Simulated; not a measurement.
# SiNH (singlet): inputs that go wrong at distance N2–H3 = 3.475 Å

3 inputs are run for SiNH (singlet) as typed; the log has to tell whether the result can be used and what must change.

The runs use an electronic-structure code, Gaussian basis; the settings change from run to run.

16 further runs of the same task are left out: 12 that didn't finish, 4 set aside as unsound or not needed.

## (1) The system

The geometry derives from a PBE0/def2-TZVP stationary point (not a proven minimum). One bond is set to the value named and the two fragments are kept rigid.

3 atoms, charge 0, spin multiplicity 1.

Atoms are counted from 1 here; the program's logs count them from 0.

Bond lengths: Si1–N2 1.546 Å.

## (2) Input 1

File in.yaml:

```yaml
crystal:
  periodic: [false, false, false]
  atoms:
    - {symbol: Si, position_ang: [0.000000, 0.000000, -2.188758]}
    - {symbol: N, position_ang: [0.000000, 0.000000, -0.643121]}
    - {symbol: H, position_ang: [0.000000, 0.000000, 2.831879]}
basis:
  gaussian: {orbitals: cc-pVTZ}
correlation: {active_space: {ras: {orbitals: [5, 0, 67], electrons: 10, max_holes: 2, max_particles: 2}, fixed_orbitals: true}}
output: {forces: true}
```

The run is started by

```console
dft run in.yaml --threads 1 --pin off --events-out ev --progress --plain --max-ram 2393MiB
```

Standard output:

```text
Functional definition: HF
  name "HF"
  cite "Fock, Z. Phys. 61, 126 (1930) doi:10.1007/BF01340294"
  parent pbe
  exchange = exact_x
  correlation = 0
455 factors; integrals over basis functions are off by at most 1.8e-3 eV
mean field evaluation 1: about -9339.5331 eV, gradient 5.6e1 eV
mean field evaluation 2: about -9339.5468 eV, gradient 5.6e1 eV
mean field evaluation 4: about -9348.8120 eV, gradient 1.4e1 eV
mean field evaluation 8: about -9349.8675 eV, gradient 1.4e0 eV
mean field evaluation 16: about -9349.8838 eV, gradient 2.7e0 eV
mean field evaluation 32: about -9339.5331 eV, gradient 5.6e1 eV
mean field evaluation 64: about -9338.6875 eV, gradient 1.3e1 eV
mean field evaluation 96: about -9349.9902 eV, gradient 2.2e-1 eV
mean field evaluation 128: about -9348.3703 eV, gradient 1.5e1 eV
mean field evaluation 160: about -9348.6159 eV, gradient 6.3e0 eV
mean field -9349.99048858 eV, -343.6058128042 hartree, gradient 1.8e-6 eV, S^2 0.000000; 15 other end points of the search recorded, 0 dependent functions left out
reference -9349.99048858 eV, -343.6058128042 hartree; 11, 11 occupied and 67, 67 virtual orbitals, 455 factors
Error: with vectors over 80980 determinants and the model space of their search the run needs 2.65 GiB of the host's memory, and 2.33 GiB are given
refused for memory
```

Wall time 2.3 s (1 thread of Arm Neoverse V1, shared host).

Diagnosis: The program refused it for memory. The method needs more than --max-ram allows. Cure: a smaller space or basis, or more memory.

## (3) Input 2

File in.yaml:

```yaml
crystal:
  periodic: [false, false, false]
  atoms:
    - {symbol: Si, position_ang: [0.000000, 0.000000, -2.188758]}
    - {symbol: N, position_ang: [0.000000, 0.000000, -0.643121]}
    - {symbol: H, position_ang: [0.000000, 0.000000, 2.831879]}
basis:
  gaussian: {orbitals: 6-31G}
magnetization: {spin_polarized: false}
correlation: {method: fic_mrcisd_q, electrons: outside_noble_gas}
accuracy: high
scf: {lower_state_search: off}
```

Same command.

Standard output:

```text
Error: this correlation method needs an active space: name one as the reference
```

Wall time 0.03 s (1 thread of Arm Neoverse V1, shared host).

**Diagnosis.** The run was refused. This method needs an active space and has none. Fix: add an active_space block.

## (4) Input 3

File in.yaml:

```yaml
crystal:
  periodic: [false, false, false]
  atoms:
    - {symbol: Si, position_ang: [0.000000, 0.000000, -1.158291]}
    - {symbol: N, position_ang: [0.000000, 0.000000, -0.340340]}
    - {symbol: H, position_ang: [0.000000, 0.000000, 1.498630]}
basis:
  gaussian: {orbitals: STO-3G}
magnetization: {spin_polarized: false}
correlation: {method: ccsdt_q_b, electrons: outside_noble_gas, diis_vectors: 12}
output: {forces: true}
```

The command is unchanged.

Standard output, cut to the lines that bear on the results:

```text
Functional definition: HF
  name "HF"
  cite "Fock, Z. Phys. 61, 126 (1930) doi:10.1007/BF01340294"
  parent pbe
[...]
248 factors; integrals over basis functions are off by at most 3.6e-8 eV
[...]
mean field -9172.84046771 eV, -337.0956696138 hartree, gradient 1.2e-6 eV, S^2 0.000000; 0 other end points of the search recorded, 0 dependent functions left out; unrestricted orbitals would lower it
unrestricted determinant -9174.10262313 eV, -337.1420529699 hartree, S^2 0.7263
6 core orbitals not correlated: weight in the atoms' cores, before any rotation towards them, 0.994 or more for the frozen orbitals, at most 0.002 for the correlated occupied ones
reference -9172.84046771 eV, -337.0956696138 hartree; 5, 5 occupied and 4, 4 virtual orbitals, 248 factors
second order -2.66729105 eV of doubles, -0.00000000 eV of singles
cycle   1  -3.13409737 eV  change   -5.9e-1 eV  update   1.1e-1
[...]
cycle  13  -3.89309625 eV  change   -5.1e-7 eV  update   1.3e-7
perturbative correction -0.01240559 eV, -0.0004558970 hartree
WARN: these amplitudes may be one of several solutions (largest doubles amplitude 0.34, level shift 0.96 eV)
[...]
Total energy: -9176.74596955 eV, -337.2391941593 hartree
Atom 0 at     0.000000     0.000000    -1.158291 Å, force     0.000000     0.000000  -347.665935 eV/Å
Atom 1 at     0.000000     0.000000    -0.340340 Å, force    -0.000000    -0.000000   351.330923 eV/Å
Atom 2 at     0.000000     0.000000     1.498630 Å, force    -0.000000    -0.000000    -3.664988 eV/Å
Dipole moment:     0.000000    -0.000000    -0.540788 e Å
```

Wall time 3.5 s (1 thread of Arm Neoverse V1, shared host).

Diagnosis: The run converged, which proves nothing about the input. The coordinates are scaled by the bohr-ångström factor. The shortest distance is 0.82 Å, against 1.55 Å in the geometry of step 1. Its energy belongs to another geometry. To mend it, restore the coordinates in ångström.

## (5) How the runs ended

| input | level | ended | cause | time |
| --- | --- | --- | --- | --- |
| 1 | CISD/cc-pVTZ | out of memory | the method needs more than --max-ram allows | 2.3 s |
| 2 | 'fic_mrcisd_q'/6-31G | refused | this method needs an active space and has none | 0.03 s |
| 3 | CCSDT(Q)/B on RHF/STO-3G | converged | the coordinates are scaled by the bohr-ångström factor | 3.5 s |

1 out of memory, 1 refused, 1 converged. The input that converges on a wrong geometry or spin is the dangerous one: no error points at it, so geometry and ⟨S²⟩ have to be checked.
